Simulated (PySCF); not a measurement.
**CAM-B3LYP/6-31G(d) (spherical functions) run of BH2SCl (SMILES SBCl)**

Aim: the vertical singlet–triplet gap of BH2SCl at CAM-B3LYP/6-31G* (spherical functions), from 2 runs. 

Program for the calculation: PySCF 2.14.0.

8 further runs of the same task are left out: 6 that didn't finish, 2 set aside as unsound or not needed.

## (1) The system as given

BH2SCl: 5 atoms, total charge 0, spin state singlet. SMILES: `SBCl`. The shape is that of a PBE0-D4/def2-TZVP optimisation. This is one conformer, not always the lowest.

Bond lengths: S1–B2 1.779 Å, B2–Cl3 1.745 Å, S1–H4 1.343 Å, B2–H5 1.189 Å. Angles: S1–B2–Cl3 118.6°, S1–B2–H5 122.1°, Cl3–B2–H5 119.3°, B2–S1–H4 96.0°.

## (2) A single-point energy at CAM-B3LYP/6-31G(d) (spherical functions)

Input file run.py:

```python
from pyscf import gto, dft

molecule = gto.M(
    atom='''
S     -2.446250    -0.016630    -0.611326
B      0.761371    -0.411582     0.311238
Cl     1.679400    -3.286045     1.641983
H     -2.187547     2.358756    -1.468506
H      2.287325     1.215850     0.048566
''',
    verbose=3,
    max_memory=40,
    unit='bohr',
    basis='6-31g*',
    charge=0,
)

mf = dft.RKS(molecule, xc='cam-b3lyp')
mf.conv_tol = 1e-08
mf.grids.level = 4
mf.max_cycle = 60
mf.direct_scf_tol = 1e-08
mf.kernel()

energy = mf.e_tot
print(f'total energy: {energy:.8f} hartree')
```

Started as:

```console
$ OMP_NUM_THREADS=1 python run.py
```

Standard output:

```text
converged SCF energy = -884.462498508332
total energy: -884.46249851 hartree
```

Wall time 6.9 s (1 thread of Intel Xeon 6975P-C (Granite Rapids), shared host); peak memory 0.12 GiB.

## (3) The triplet, same level

Input file input.py:

```python
from pyscf import gto, dft

system = gto.Mole()
system.atom = [
    ('S', (-1.294500, -0.008800, -0.323500)),
    ('B', (0.402900, -0.217800, 0.164700)),
    ('Cl', (0.888700, -1.738900, 0.868900)),
    ('H', (-1.157600, 1.248200, -0.777100)),
    ('H', (1.210400, 0.643400, 0.025700)),
]
system.max_memory = 40
system.verbose = 4
system.spin = 2
system.basis = '6-31g*'
system.build()

myscf = dft.UKS(system, xc='cam-b3lyp')
myscf.grids.level = 4
myscf.max_cycle = 60
myscf.conv_tol = 1e-08
myscf.direct_scf_tol = 1e-08
myscf.kernel()

e_final = myscf.e_tot
print('Final energy', e_final)
```

Started as:

```console
$ OMP_NUM_THREADS=1 python input.py
```

Standard output:

```text
PySCF version 2.14.0

[INPUT] num. atoms = 5
[INPUT] num. electrons = 40
[INPUT] charge = 0
[INPUT] spin (= nelec alpha-beta = 2S) = 2
[INPUT] symmetry False subgroup None
[INPUT] Mole.unit = angstrom
[INPUT] Symbol           X                Y                Z      unit          X                Y                Z       unit  Magmom
[INPUT]  1 S     -1.294500000000  -0.008800000000  -0.323500000000 AA   -2.446250468249  -0.016629589896  -0.611326401297 Bohr   0.0
[INPUT]  2 B      0.402900000000  -0.217800000000   0.164700000000 AA    0.761370655587  -0.411582349930   0.311237892716 Bohr   0.0
[INPUT]  3 Cl     0.888700000000  -1.738900000000   0.868900000000 AA    1.679399606901  -3.286044758006   1.641983029635 Bohr   0.0
[INPUT]  4 H     -1.157600000000   1.248200000000  -0.777100000000 AA   -2.187546961797   2.358756148682  -1.468506171400 Bohr   0.0
[INPUT]  5 H      1.210400000000   0.643400000000   0.025700000000 AA    2.287324501174   1.215849788545   0.048565961401 Bohr   0.0

nuclear repulsion = 115.97943152666
number of shells = 26
number of NR pGTOs = 137
number of NR cGTOs = 54
basis = 6-31g*
ecp = {}

******** <class 'pyscf.dft.uks.UKS'> ********
method = UKS
initial guess = minao
damping factor = 0
level_shift factor = 0
DIIS = <class 'pyscf.scf.diis.CDIIS'>
diis_start_cycle = 1
diis_space = 8
diis_damp = 0
SCF conv_tol = 1e-08
SCF conv_tol_grad = None
SCF max_cycles = 60
direct_scf = True
direct_scf_tol = 1e-08
number electrons alpha = 21  beta = 19
XC library pyscf.dft.libxc version 7.0.0
    S. Lehtola, C. Steigemann, M. J.T. Oliveira, and M. A.L. Marques.,  SoftwareX 7, 1–5 (2018)
XC functionals = cam-b3lyp
    T. Yanai, D. P. Tew, and N. C. Handy.,  Chem. Phys. Lett. 393, 51 (2004)
radial grids:
    Treutler-Ahlrichs [JCP 102, 346 (1995); DOI:10.1063/1.469408] (M4) radial grids

becke partition: Becke, JCP 88, 2547 (1988); DOI:10.1063/1.454033
pruning grids: <function nwchem_prune>
grids dens level: 4
symmetrized grids: False
atomic radii adjust function: <function treutler_atomic_radii_adjust>
small_rho_cutoff = 0
Set gradient conv threshold to 0.0001
tot grids = 116904
init E= -884.682544013131
[... the frontier-level lines of each cycle are left out ...]


cycle= 1 E= -884.230307847022  delta_E= 0.452  |g|= 0.218  |ddm|= 1.78


cycle= 2 E= -884.237895382586  delta_E= -0.00759  |g|= 0.213  |ddm|= 0.672


cycle= 3 E= -884.26927896198  delta_E= -0.0314  |g|= 0.0373  |ddm|= 0.361


cycle= 4 E= -884.270156888816  delta_E= -0.000878  |g|= 0.0118  |ddm|= 0.059


cycle= 5 E= -884.270272866175  delta_E= -0.000116  |g|= 0.00485  |ddm|= 0.0212


cycle= 6 E= -884.270300401401  delta_E= -2.75e-05  |g|= 0.00226  |ddm|= 0.0103


cycle= 7 E= -884.270312043718  delta_E= -1.16e-05  |g|= 0.00128  |ddm|= 0.00783


cycle= 8 E= -884.270317154623  delta_E= -5.11e-06  |g|= 0.000459  |ddm|= 0.00726


cycle= 9 E= -884.270317783764  delta_E= -6.29e-07  |g|= 0.000133  |ddm|= 0.00279


cycle= 10 E= -884.270317783077  delta_E= 6.87e-10  |g|= 3.64e-05  |ddm|= 0.000791


Extra cycle  E= -884.270317780684  delta_E= 2.39e-09  |g|= 1.84e-05  |ddm|= 0.000104
converged SCF energy = -884.270317780684  <S^2> = 2.0071597  2S+1 = 3.0047693
Final energy -884.2703177806835
```

Run time: 9.6 s. Hardware: 1 thread of Intel Xeon 6975P-C (Granite Rapids), shared host; peak memory 0.12 GiB.

## (4) Results

Level: CAM-B3LYP/6-31G* (spherical functions).

```
                                        quantity          value
                           singlet: total energy  -884.46250 Eh
                          singlet: dipole moment         1.83 D
                            singlet: HOMO energy       -9.53 eV
                            singlet: LUMO energy        0.07 eV
                          singlet: HOMO–LUMO gap        9.59 eV
                           triplet: total energy  -884.27032 Eh
                          triplet: dipole moment         4.46 D
     triplet: HOMO energy (highest over α and β)       -4.39 eV
                                   triplet: ⟨S²⟩          2.007
vertical energy of the triplet above the singlet       5.230 eV
```

What this shows: At this shape the triplet lies 5.23 eV (121 kcal/mol) above the singlet. Mulliken charges (triplet) run from -0.40 on B2 to +0.31 on S1.
